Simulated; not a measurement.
Q: HgTe (zinc blende, F-43m) is relaxed with DFT-r²SCAN with PAW potentials. What lattice parameters of the conventional cell result?

A: a = 6.573 Å.

Q: Is it a metal or does it have a gap at this level?

A: No gap at this level.

Measured, for comparison: a (Å) 6.460 [room temperature; as given in R. J. Cava, Huiwen Ji, M. K. Fuccillo et al., Journal of Materials Chemistry C (2013), arXiv:1302.1059] against 6.573. The calculation is for a static lattice.

Symmetry was held in the r²SCAN relaxation. Spin–orbit coupling is left out wherever it is not named.

Potentials: the later of the program's two PAW sets.
